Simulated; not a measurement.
# Si2PH (triplet): correlated methods under varied settings, part 2 of 2

Gaussian basis; the settings change from run to run. Earlier steps stand in the parts before.

## 7. BCCD/cc-pVDZ

Input file in.yaml:

```yaml
crystal:
  periodic: [false, false, false]
  atoms:
    - {symbol: Si, position_ang: [0.000000, 0.068696, 2.125663]}
    - {symbol: P, position_ang: [0.000000, -0.166364, 0.000000]}
    - {symbol: Si, position_ang: [0.000000, 0.068696, -2.125663]}
    - {symbol: H, position_ang: [-0.000001, 1.283999, 0.000000]}
basis:
  gaussian: {orbitals: cc-pVDZ}
magnetization: {spin_polarized: true, initial_magnetization: 2}
hamiltonian: {xc: {name: r2SCAN}}
correlation: {method: bccd, electrons: valence}
accuracy: high
scf: {lower_state_search: off}
```

On the command line:

```
$ dft run in.yaml --threads 1 --pin off --events-out ev --progress --plain --max-ram 2393MiB
```

Output, cut to the lines that bear on the results:

```text
Functional definition: r2SCAN
  name "r2SCAN"
  cite "Furness, Kaplan, Ning, Perdew & Sun, J. Phys. Chem. Lett. 11, 8208 (2020) doi:10.1021/acs.jpclett.0c02405"
  cite "Furness, Kaplan, Ning, Perdew & Sun, J. Phys. Chem. Lett. 11, 9248 (2020) doi:10.1021/acs.jpclett.0c03077"
  parent r2scan
[...]
1258 factors; integrals over basis functions are off by at most 3.5e-9 eV
[...]
mean field -25054.28645295 eV, -920.7280447406 hartree, gradient 2.2e-8 eV, S^2 2.051907; 0 other end points of the search recorded, 0 dependent functions left out
15 core orbitals not correlated: weight in the atoms' cores, before any rotation towards them, 1.000 or more for the frozen orbitals, at most 0.000 for the correlated occupied ones
reference -25007.74212042 eV, -919.0175720691 hartree; 8, 6 occupied and 36, 38 virtual orbitals, 1258 factors
second order -8.25513265 eV of doubles, -0.28697579 eV of singles
cycle   1  -8.44536777 eV  change   -8.8e-1 eV  update   9.8e-2
[...]
cycle  28  -8.95056546 eV  change   1.5e-10 eV  update  7.0e-10
WARN: these amplitudes may be one of several solutions (largest doubles amplitude 0.12, level shift 2.45 eV)
Total energy: -25016.69268588 eV, -919.3464992827 hartree
Checks for a lower state left out: stability, starts, cluster_reference, orbital_swaps, neighbouring_geometries, increment
```

It took 19 s on 1 thread of Arm Neoverse V1, shared host; peak memory 0.28 GiB.

From the report: ⟨S²⟩ of the determinant 2.052 (pure triplet: 2.00); correlation -8.9506 eV; largest double amplitude 0.12. The report flags that the cluster equations may have other roots.

## 8. MRCISD+Q(relaxed)(8,7)/STO-3G

Input file in.yaml:

```yaml
crystal:
  periodic: [false, false, false]
  atoms:
    - {symbol: Si, position_ang: [0.000000, 0.068696, 2.125663]}
    - {symbol: P, position_ang: [0.000000, -0.166364, 0.000000]}
    - {symbol: Si, position_ang: [0.000000, 0.068696, -2.125663]}
    - {symbol: H, position_ang: [-0.000001, 1.283999, 0.000000]}
basis:
  gaussian: {orbitals: STO-3G}
magnetization: {spin_polarized: false, initial_magnetization: 2}
correlation: {method: fic_mrcisd_q_relaxed, electrons: outside_noble_gas, active_space: {window: {electrons: 8, orbitals: 7}}}
```

Launched as before.

Output, cut to the lines that bear on the results:

```text
Functional definition: HF
  name "HF"
  cite "Fock, Z. Phys. 61, 126 (1930) doi:10.1007/BF01340294"
  parent pbe
[...]
300 factors; integrals over basis functions are off by at most 2.3e-5 eV
[...]
mean field -24721.07631991 eV, -908.4827982094 hartree, gradient 8.8e-7 eV, S^2 2.000000; 9 other end points of the search recorded, 0 dependent functions left out
reference -24721.07631991 eV, -908.4827982094 hartree; 23, 21 occupied and 5, 7 virtual orbitals, 300 factors
state -24722.12846470 eV, -908.5214638173 hartree
contracted CI cycle   1: correlation 0.00000000 eV, 0.0000000000 hartree, residual 7.62e0 eV
contracted CI cycle   2: correlation -1.72824174 eV, -0.0635117124 hartree, residual 1.98e0 eV
contracted CI cycle   3: correlation -1.87769432 eV, -0.0690039936 hartree, residual 7.28e-1 eV
contracted CI cycle   4: correlation -1.89613292 eV, -0.0696815996 hartree, residual 3.39e-1 eV
[...]
contracted CI cycle   9: correlation -2.28970606 eV, -0.0841451455 hartree, residual 1.30e-2 eV
contracted CI cycle  10: correlation -2.28971305 eV, -0.0841454025 hartree, residual 6.71e-3 eV
contracted CI cycle  11: correlation -2.28971446 eV, -0.0841454542 hartree, residual 4.21e-3 eV
contracted CI cycle  12: correlation -2.28971513 eV, -0.0841454789 hartree, residual 2.32e-3 eV
contracted CI cycle  13: correlation -2.28971531 eV, -0.0841454856 hartree, residual 1.39e-3 eV
state -24721.93759306 eV, -908.5144494139 hartree; corrected -24724.42852493 eV, -908.6059894717 hartree
state -24721.93759306 eV, -908.5144494139 hartree; corrected -24724.42852493 eV, -908.6059894717 hartree
the orbitals are reached from a further start. From the first start the search ends at -24722.12842390 eV, -908.5214623176 hartree
WARN: the results are in doubt because another end's mean lies 0.191 eV lower, and its corrected mean 0.243 eV higher
Total energy: -24724.42852493 eV, -908.6059894717 hartree
In doubt: another end's mean lies 0.191 eV lower, and its corrected mean 0.243 eV higher
```

Run time: 6.5 s. Hardware: 1 thread of Arm Neoverse V1, shared host.

From the report: 304 determinants; active occupations 1.97, 1.97, 1.95, 0.85, 0.84, 0.23, 0.20. The program marks this result as in doubt; its last lines say why.

## 9. BCCD(T) on UHF/6-31G

Input file in.yaml:

```yaml
crystal:
  periodic: [false, false, false]
  atoms:
    - {symbol: Si, position_ang: [0.000000, 0.068696, 2.125663]}
    - {symbol: P, position_ang: [0.000000, -0.166364, 0.000000]}
    - {symbol: Si, position_ang: [0.000000, 0.068696, -2.125663]}
    - {symbol: H, position_ang: [-0.000001, 1.283999, 0.000000]}
basis:
  gaussian: {orbitals: 6-31G}
magnetization: {spin_polarized: true, initial_magnetization: 2}
correlation: {method: bccd_t, electrons: outside_noble_gas}
accuracy: high
scf: {lower_state_search: light}
```

Launched as before.

Output, cut to the lines that bear on the results:

```text
Functional definition: HF
  name "HF"
  cite "Fock, Z. Phys. 61, 126 (1930) doi:10.1007/BF01340294"
  parent pbe
[...]
874 factors; integrals over basis functions are off by at most 3.5e-9 eV
[...]
mean field -25004.94179789 eV, -918.9146621143 hartree, gradient 2.0e-8 eV, S^2 2.033807; 25 other end points of the search recorded, 0 dependent functions left out
determinant -25004.94179789 eV, -918.9146621143 hartree, with singles and doubles -25009.09610711 eV, -919.0673301620 hartree
determinant -25004.92559090 eV, -918.9140665184 hartree, with singles and doubles -25009.19383782 eV, -919.0709216996 hartree
determinant -25004.87861336 eV, -918.9123401255 hartree, with singles and doubles -25008.83887943 eV, -919.0578772193 hartree
determinant -25004.62135066 eV, -918.9028858956 hartree, with singles and doubles -25009.26076005 eV, -919.0733810461 hartree
[...]
determinant -25004.92559090 eV, -918.9140665184 hartree, with singles and doubles -25009.24083060 eV, -919.0726486523 hartree
determinant -25004.87861336 eV, -918.9123401255 hartree, with singles and doubles -25008.83921711 eV, -919.0578896287 hartree
determinant -25004.62135066 eV, -918.9028858956 hartree, with singles and doubles -25009.25584619 eV, -919.0732004649 hartree
15 core orbitals not correlated: weight in the atoms' cores, before any rotation towards them, 1.000 or more for the frozen orbitals, at most 0.000 for the correlated occupied ones
reference -25004.62135066 eV, -918.9028858956 hartree; 8, 6 occupied and 18, 20 virtual orbitals, 874 factors
second order -3.71677019 eV of doubles, -0.00000000 eV of singles
cycle   1  -4.61774867 eV  change    1.7e-2 eV  update   1.7e-2
[...]
cycle  27  -4.59034595 eV  change  -1.2e-10 eV  update  6.9e-10
perturbative correction -0.26489760 eV, -0.0097348073 hartree
WARN: these amplitudes may be one of several solutions (largest doubles amplitude 0.16, level shift 3.23 eV)
Total energy: -25009.47659421 eV, -919.0813128052 hartree
```

It took 20 s on 1 thread of Arm Neoverse V1, shared host.

From the report: ⟨S²⟩ of the determinant 2.258 (pure triplet: 2.00); correlation -4.8552 eV; largest double amplitude 0.16. The report flags that the cluster equations may have other roots.

## 10. CCSDT(Q) on ROHF/STO-3G

Input file in.yaml:

```yaml
crystal:
  periodic: [false, false, false]
  atoms:
    - {symbol: Si, position_ang: [0.000000, 0.068696, 2.125663]}
    - {symbol: P, position_ang: [0.000000, -0.166364, 0.000000]}
    - {symbol: Si, position_ang: [0.000000, 0.068696, -2.125663]}
    - {symbol: H, position_ang: [-0.000001, 1.283999, 0.000000]}
basis:
  gaussian: {orbitals: STO-3G}
magnetization: {spin_polarized: false, initial_magnetization: 2}
correlation: {method: ccsdt_q, electrons: outside_noble_gas}
output: {forces: true}
```

The command is unchanged.

Output, cut to the lines that bear on the results:

```text
Functional definition: HF
  name "HF"
  cite "Fock, Z. Phys. 61, 126 (1930) doi:10.1007/BF01340294"
  parent pbe
[...]
486 factors; integrals over basis functions are off by at most 2.7e-8 eV
[...]
mean field -24721.07637252 eV, -908.4828001426 hartree, gradient 7.2e-7 eV, S^2 2.000000; 10 other end points of the search recorded, 0 dependent functions left out
[...]
determinant -24721.07637252 eV, -908.4828001426 hartree, with singles and doubles -24724.02711956 eV, -908.5912380965 hartree
determinant -24719.97971143 eV, -908.4424985910 hartree, with singles and doubles -24722.61200768 eV, -908.5392336940 hartree
determinant -24719.14758269 eV, -908.4119184239 hartree, with singles and doubles -24724.06187334 eV, -908.5925152741 hartree
determinant -24718.13228475 eV, -908.3746069126 hartree, with singles and doubles -24723.28022453 eV, -908.5637902103 hartree
[...]
reference -24719.14758269 eV, -908.4119184239 hartree; 8, 6 occupied and 5, 7 virtual orbitals, 486 factors
second order -4.61357332 eV of doubles, -0.27291053 eV of singles
cycle   1  -3.92299174 eV  change    -1.1e0 eV  update   1.2e-1
[...]
cycle  24  -5.22929911 eV  change   -5.4e-7 eV  update   3.1e-7
perturbative correction -0.06773306 eV, -0.0024891439 hartree
WARN: these amplitudes may be one of several solutions (largest doubles amplitude 0.29, level shift 9.09 eV)
[...]
Total energy: -24724.44461486 eV, -908.6065807657 hartree
Atom 0 at     0.000000     0.068696     2.125663 Å, force     0.000000    -0.289777     0.256633 eV/Å
Atom 1 at     0.000000    -0.166364     0.000000 Å, force    -0.000001     1.030027     0.000000 eV/Å
Atom 2 at     0.000000     0.068696    -2.125663 Å, force     0.000000    -0.289777    -0.256633 eV/Å
Atom 3 at    -0.000001     1.283999     0.000000 Å, force     0.000000    -0.450473    -0.000000 eV/Å
Dipole moment:     0.000000    -0.030122     0.000000 e Å
```

Run time: 29 s. Hardware: 1 thread of Arm Neoverse V1, shared host; peak memory 0.36 GiB.

From the report: correlation -5.2970 eV; T1 0.033; largest double amplitude 0.29. The report flags that the cluster equations may have other roots.

## 11. The runs in one table

 † marks a result that the program doubts.

| level | correlated | functions | energy (eV) | time |
| --- | --- | --- | --- | --- |
| MP2 on UHF/cc-pVDZ | outside noble gas | 59 | -25015.4156 | 7.5 s |
| CASCI(6,4)/STO-3G (mean of several states, relativity set) |  | 28 | -24759.1311 | 0.87 s |
| MP2 on UHF/STO-3G | valence | 28 | -24723.3122 | 1.8 s |
| BCCD on UHF/cc-pVDZ † | outside noble gas | 59 | -25016.7906 | 18 s |
| CCSD(T) on ROHF/cc-pVDZ (beside a point charge) † | outside noble gas | 59 | -25017.4256 | 40 s |
| BCCD/cc-pVDZ (on r2SCAN orbitals) † | valence | 59 | -25016.6927 | 19 s |
| MRCISD+Q(relaxed)(8,7)/STO-3G † | outside noble gas | 28 | -24724.4285 | 6.5 s |
| BCCD(T) on UHF/6-31G † | outside noble gas | 41 | -25009.4766 | 20 s |
| CCSDT(Q) on ROHF/STO-3G † | outside noble gas | 28 | -24724.4446 | 29 s |

## 12. What came out

What follows sums up all 2 parts.

| quantity | value |
| --- | --- |
| runs | 9 |
| quickest | CASCI(6,4)/STO-3G (mean of several states, relativity set), 0.87 s |
| slowest | CCSD(T) on ROHF/cc-pVDZ (beside a point charge) †, 40 s |

In words: Total energies in different bases, with other cores or another treatment of relativity can't be set against each other. CCSD(T) on ROHF/cc-pVDZ (beside a point charge) † took 45 times as long as CASCI(6,4)/STO-3G (mean of several states, relativity set); the jobs differ in more than the method.
